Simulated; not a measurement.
# BC (doublet): correlated methods under varied settings at distance B1–C2 = 3.935 Å, part 2 of 2

Gaussian basis; the settings change from run to run. Earlier steps stand in the parts before.

## Step 7: CCSDT(Q)/cc-pVDZ

The input, in.yaml:

```yaml
crystal:
  periodic: [false, false, false]
  atoms:
    - {symbol: B, position_ang: [0.000000, 0.000000, 0.000000]}
    - {symbol: C, position_ang: [0.000000, 0.000000, 3.935000]}
basis:
  gaussian: {orbitals: cc-pVDZ}
magnetization: {spin_polarized: true, initial_magnetization: 1}
hamiltonian: {xc: {name: r2SCAN}}
correlation: {method: ccsdt_q, electrons: outside_noble_gas}
```

On the command line:

```
> dft run in.yaml --threads 1 --pin off --events-out ev --progress --plain --max-ram 2393MiB
```

The program printed (excerpt; [...] marks lines left out):

```text
Functional definition: r2SCAN
  name "r2SCAN"
  cite "Furness, Kaplan, Ning, Perdew & Sun, J. Phys. Chem. Lett. 11, 8208 (2020) doi:10.1021/acs.jpclett.0c02405"
  cite "Furness, Kaplan, Ning, Perdew & Sun, J. Phys. Chem. Lett. 11, 9248 (2020) doi:10.1021/acs.jpclett.0c03077"
  parent r2scan
[...]
464 factors; integrals over basis functions are off by at most 2.4e-7 eV
[...]
mean field -1699.73937698 eV, -62.4642699795 hartree, gradient 8.3e-9 eV, S^2 1.760571; 16 other end points of the search recorded, 0 dependent functions left out
2 core orbitals not correlated: weight in the atoms' cores, before any rotation towards them, 1.000 or more for the frozen orbitals, at most 0.000 for the correlated occupied ones
reference -1692.72483587 eV, -62.2064903481 hartree; 4, 3 occupied and 22, 23 virtual orbitals, 464 factors
second order -2.51002747 eV of doubles, -0.18749029 eV of singles
cycle   1  -3.39548573 eV  change   -7.0e-1 eV  update   8.2e-2
[...]
cycle 124  -3.93698898 eV  change    2.5e-7 eV  update   7.4e-7
perturbative correction -0.00283127 eV, -0.0001040474 hartree
WARN: the results are in doubt because among natural orbitals the method converges to other amplitudes
Total energy: -1696.66465612 eV, -62.3512760719 hartree
In doubt: among natural orbitals the method converges to other amplitudes
```

Wall time 35 s (1 thread of Arm Neoverse V2, shared host).

From the report: ⟨S²⟩ of the determinant 1.761 (pure doublet: 0.75); correlation -3.9398 eV; T1 0.045; largest double amplitude 0.12. The determinant is far from a pure spin state, so its energy mixes those of several spin states (harmless only where they are near-degenerate, as at dissociation). The orbitals are Kohn-Sham ones, so correlation energy and T1 don't compare with those on Hartree-Fock orbitals. The program marks this result as in doubt; its last lines say why.

## Step 8: CISDTQ/STO-3G

The input, in.yaml:

```yaml
crystal:
  periodic: [false, false, false]
  atoms:
    - {symbol: B, position_ang: [0.000000, 0.000000, 0.000000]}
    - {symbol: C, position_ang: [0.000000, 0.000000, 3.935000]}
basis:
  gaussian: {orbitals: STO-3G}
magnetization: {spin_polarized: false, initial_magnetization: 1}
correlation: {active_space: {ras: {orbitals: [5, 1, 4], electrons: 11, max_holes: 4, max_particles: 4}, fixed_orbitals: true}}
accuracy: high
```

Launched as before.

The program printed (excerpt; [...] marks lines left out):

```text
Functional definition: HF
  name "HF"
  cite "Fock, Z. Phys. 61, 126 (1930) doi:10.1007/BF01340294"
  parent pbe
[...]
141 factors; integrals over basis functions are off by at most 3.4e-9 eV
[...]
mean field -1666.40052877 eV, -61.2390899054 hartree, gradient 2.5e-8 eV, S^2 0.750000; 22 other end points of the search recorded, 0 dependent functions left out
reference -1666.40052877 eV, -61.2390899054 hartree; 6, 5 occupied and 4, 5 virtual orbitals, 141 factors
state -1670.99501535 eV, -61.4079341728 hartree
Total energy: -1670.99501535 eV, -61.4079341728 hartree
```

Run time: 0.84 s. Hardware: 1 thread of Arm Neoverse V2, shared host.

From the report: 5,522 determinants.

## Step 9: BCCD/cc-pVDZ

The input, in.yaml:

```yaml
crystal:
  periodic: [false, false, false]
  atoms:
    - {symbol: B, position_ang: [0.000000, 0.000000, 0.000000]}
    - {symbol: C, position_ang: [0.000000, 0.000000, 3.935000]}
basis:
  gaussian: {orbitals: cc-pVDZ}
magnetization: {spin_polarized: true, initial_magnetization: 1}
hamiltonian: {xc: {name: PBE0}}
correlation: {method: bccd, electrons: valence}
output: {forces: true}
```

Same command.

The program printed (excerpt; [...] marks lines left out):

```text
Functional definition: PBE0
  name "PBE0"
  cite "Adamo & Barone, J. Chem. Phys. 110, 6158 (1999) doi:10.1063/1.478522"
  cite "Perdew, Burke & Ernzerhof, Phys. Rev. Lett. 77, 3865 (1996) doi:10.1103/PhysRevLett.77.3865"
  parent pbe
[...]
266 factors; integrals over basis functions are off by at most 3.7e-4 eV
[...]
mean field -1698.47620314 eV, -62.4178491969 hartree, gradient 2.9e-9 eV, S^2 1.755994; 10 other end points of the search recorded, 0 dependent functions left out
2 core orbitals not correlated: weight in the atoms' cores, before any rotation towards them, 1.000 or more for the frozen orbitals, at most 0.000 for the correlated occupied ones
reference -1692.85265106 eV, -62.2111874696 hartree; 4, 3 occupied and 22, 23 virtual orbitals, 266 factors
second order -2.48976962 eV of doubles, -0.10137816 eV of singles
cycle   1  -3.30865491 eV  change   -7.2e-1 eV  update   7.7e-2
[...]
cycle  33  -3.73765764 eV  change   -7.5e-9 eV  update   9.3e-9
WARN: the results are in doubt because among natural orbitals the method converges to other amplitudes
[...]
the multipliers restart with 30 DIIS vectors
Total energy: -1696.59030869 eV, -62.3485438543 hartree
Atom 0 at     0.000000     0.000000     0.000000 Å, force     0.000000     0.000000     0.040626 eV/Å
Atom 1 at     0.000000     0.000000     3.935000 Å, force    -0.000000    -0.000000    -0.040626 eV/Å
Dipole moment:    -0.000000    -0.000000    -0.036396 e Å
In doubt: among natural orbitals the method converges to other amplitudes
```

Run time: 8.5 s. Hardware: 1 thread of Arm Neoverse V2, shared host.

From the report: ⟨S²⟩ of the determinant 1.756 (pure doublet: 0.75); correlation -3.7377 eV; largest double amplitude 0.13. The determinant is far from a pure spin state, so its energy mixes those of several spin states (harmless only where they are near-degenerate, as at dissociation). Mind the lines of doubt at the end of the log.

## Step 10: MRCISD+Q(1,6)/cc-pVDZ

The input, in.yaml:

```yaml
crystal:
  periodic: [false, false, false]
  atoms:
    - {symbol: B, position_ang: [0.000000, 0.000000, 0.000000]}
    - {symbol: C, position_ang: [0.000000, 0.000000, 3.935000]}
basis:
  gaussian: {orbitals: cc-pVDZ, point_charges: [{charge: 0.50, position_ang: [2.756, 0.053, 0.617]}]}
magnetization: {spin_polarized: false, initial_magnetization: 1}
correlation: {method: fic_mrcisd_q, electrons: all, active_space: {window: {electrons: 1, orbitals: 6}}}
```

Launched as before.

The program printed (excerpt; [...] marks lines left out):

```text
Functional definition: HF
  name "HF"
  cite "Fock, Z. Phys. 61, 126 (1930) doi:10.1007/BF01340294"
  parent pbe
[...]
266 factors; integrals over basis functions are off by at most 3.7e-4 eV
[...]
mean field -1690.82301010 eV, -62.1365995403 hartree, gradient 1.8e-6 eV, S^2 0.750000; 17 other end points of the search recorded, 0 dependent functions left out
reference -1690.82301010 eV, -62.1365995403 hartree; 6, 5 occupied and 22, 23 virtual orbitals, 266 factors
state -1690.82301010 eV, -62.1365995403 hartree
contracted CI cycle   1: correlation 0.00000000 eV, 0.0000000000 hartree, residual 1.39e1 eV
contracted CI cycle   2: correlation -3.68724726 eV, -0.1355038374 hartree, residual 3.22e0 eV
contracted CI cycle   3: correlation -3.96872182 eV, -0.1458478369 hartree, residual 1.39e0 eV
contracted CI cycle   4: correlation -3.99664122 eV, -0.1468738558 hartree, residual 6.86e-1 eV
[...]
contracted CI cycle   6: correlation -4.02559839 eV, -0.1479380122 hartree, residual 3.72e-1 eV
contracted CI cycle   7: correlation -4.02763367 eV, -0.1480128074 hartree, residual 1.47e-1 eV
contracted CI cycle   8: correlation -4.02788782 eV, -0.1480221471 hartree, residual 4.47e-2 eV
contracted CI cycle   9: correlation -4.02792157 eV, -0.1480233873 hartree, residual 2.07e-2 eV
contracted CI cycle  10: correlation -4.02792663 eV, -0.1480235736 hartree, residual 6.90e-3 eV
contracted CI cycle  11: correlation -4.02792748 eV, -0.1480236045 hartree, residual 3.50e-3 eV
contracted CI cycle  12: correlation -4.02792775 eV, -0.1480236146 hartree, residual 2.39e-3 eV
contracted CI cycle  13: correlation -4.02792790 eV, -0.1480236200 hartree, residual 1.81e-3 eV
contracted CI cycle  14: correlation -4.02792797 eV, -0.1480236226 hartree, residual 1.16e-3 eV
state -1690.82301010 eV, -62.1365995403 hartree; corrected -1695.43394193 eV, -62.3060481596 hartree
WARN: 5 active orbitals are nearly empty or full. The corrections depend on them more than the energy does, and are more stable in an active space without them
Total energy: -1695.43394193 eV, -62.3060481596 hartree
```

It took 1.3 s on 1 thread of Arm Neoverse V2, shared host.

From the report: 6 determinants; active occupations 1.00, 0.00, 0.00, 0.00, 0.00, 0.00. The report marks this result as in doubt.

## Step 11: All runs side by side

Where basis and cores are those of an earlier FCI/cc-pVDZ run (-1696.6774 eV), and the state is the same kind, the miss against it is given. † marks a result that the program doubts.

```
                                          level         correlated  functions  energy (eV)  from FCI (meV)    time
                                     HF/cc-pVDZ                            28   -1693.0224          3655.0  0.66 s
                             CASCI(5,6)/cc-pVDZ                            28   -1692.3271          4350.3  0.15 s
                       NEVPT2(1,6)/def2-mTZVP †  outside noble gas         38   -1693.5521                   6.5 s
                           CCSD on UHF/6-31G* †                all         30   -1696.3360                    12 s
                         BCCD on ROHF/cc-pVDZ †  outside noble gas         28   -1696.5763           101.2   4.5 s
        CCSDT(Q)/cc-pVDZ (on r2SCAN orbitals) †  outside noble gas         28   -1696.6647            12.8    35 s
                                  CISDTQ/STO-3G                all         10   -1670.9950                  0.84 s
              BCCD/cc-pVDZ (on PBE0 orbitals) †            valence         28   -1696.5903            87.1   8.5 s
MRCISD+Q(1,6)/cc-pVDZ (beside a point charge) †                all         28   -1695.4339                   1.3 s
```

## Step 12: Outcome

What follows sums up all 2 parts.

| quantity | value |
| --- | --- |
| runs | 9 |
| quickest | CASCI(5,6)/cc-pVDZ, 0.15 s |
| slowest | CCSDT(Q)/cc-pVDZ (on r2SCAN orbitals) †, 35 s |

Total energies in different bases, with other cores or another treatment of relativity can't be set against each other. CCSDT(Q)/cc-pVDZ (on r2SCAN orbitals) † took 230 times as long as CASCI(5,6)/cc-pVDZ; the jobs differ in more than the method. Among the correlated runs with a miss given, it spans +13 to +101 meV. Hartree-Fock, CASSCF and CASCI lack dynamic correlation by design. Cores frozen from Kohn-Sham orbitals shift the total energy.
